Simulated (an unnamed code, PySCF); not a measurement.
System: C4H4O, charge 0, multiplicity 1. SMILES: c1ccoc1
Structure (B3LYP-D3(BJ)/def2-TZVP (unnamed code) minimum search):
```xyz
9

O      0.0070    -0.0094     1.1564
C      0.0100     1.0912     0.3549
C     -0.0058    -1.0968     0.3372
C     -0.0006     0.7240    -0.9496
C     -0.0110    -0.7085    -0.9611
H      0.0199     2.0414     0.8581
H     -0.0098    -2.0550     0.8251
H     -0.0010     1.3840    -1.8002
H     -0.0209    -1.3546    -1.8223
```

Wanted: enthalpy of formation at 298 K, in kcal/mol. Conventions: no spin-orbit coupling; 6-31G* and kin with 6d, 5d where marked; non-relativistic; dispersion terms only where a functional's name holds one; UHF or UKS for open shells. Ab initio and DFT rows: single points at B3LYP-D3(BJ) geometries (unnamed code), with unscaled harmonic terms from B3LYP/6-31G* at its own minima, enthalpies of formation by atomisation with measured atoms.

```tsv
species	coefficient	E at B3LYP/6-31G* (unnamed code), Eh	E at M06-2X/def2-TZVPD (PySCF), Eh	H(298 K) - E, kcal/mol
c1ccoc1	+1	-230.02043	-230.01735	46.96
C atom	-4	-37.84628	-37.84258	-
H atom	-4	-0.50027	-0.49815	-
O atom	-1	-75.06062	-75.06660	-
```

The atoms take no thermal term, since their enthalpies of formation at 0 K are used: the result is the sum of coefficient times E, plus the molecule's thermal term, plus number times (enthalpy of formation minus H(298) - H(0)) over the atoms. Measured values of the atoms (G2/97 table in ASE), kcal/mol:

| atom | number | enthalpy of formation of the gas at 0 K | H(298) - H(0) of the element's standard state |
|---|---|---|---|
| C | 4 | 169.98 | 0.25 |
| H | 4 | 51.63 | 1.01 |
| O | 1 | 58.99 | 1.04 |

Measured values: G2/97 table in ASE (Curtiss et al.); they hold spin-orbit and core effects, anharmonicity.  Value to compare with, the measured value: -8.3 kcal/mol. 1 Eh = 627.5095 kcal/mol.

Task: Compute it at each level from the table, and compare with the measured value.

Result: 
- B3LYP/6-31G*: the sum of coefficient times E is -1.57361 Eh, or -987.46 kcal/mol; the thermal terms add 46.96; the atoms' measured terms add 939.35. Result: -1.1 kcal/mol. Its error against the measured value is 7.2 kcal/mol.
- M06-2X/def2-TZVPD: the sum of coefficient times E is -1.58783 Eh, or -996.38 kcal/mol; the thermal terms add 46.96; the atoms' measured terms add 939.35. Result: -10.1 kcal/mol. Its error against the measured value is -1.8 kcal/mol.
